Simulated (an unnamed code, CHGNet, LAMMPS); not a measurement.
## hcp Mg, vacancy formation energy

Reference value: 0.73 ± 0.2 eV (measured, midpoint of the printed range, monovacancy, sources range from 0.73 to 0.79; as tabulated in Houze et al. (2007), arXiv:0708.0075).

Put these levels in order of the vacancy formation energy that they give for hcp Mg, smallest first: CHGNet-r²SCAN (CHGNet), Lennard-Jones jacobson2022 (LAMMPS), PBE (unnamed code).

CHGNet-r²SCAN (0.21 eV), PBE (0.84 eV), Lennard-Jones jacobson2022 (1.47 eV)

Differences against the reference: Lennard-Jones jacobson2022 +0.74 eV, CHGNet-r²SCAN -0.52 eV, PBE +0.11 eV.

Sites in the supercell: Lennard-Jones jacobson2022 150, CHGNet-r²SCAN 96, PBE 36. Each level is taken at its own relaxed cell. The unnamed code's density-functional and Hartree–Fock values are scalar-relativistic unless marked +SOC, with PAW data made under PBE.

Empirical potentials (Lennard-Jones jacobson2022) are fitted to chosen data, which need not cover the solid at hand: agreement can be built in, and what lay outside the fit can be far off. Machine-learned potentials (CHGNet-r²SCAN) are trained on DFT data, which may include these solids.

Differences are worked out from the printed values.
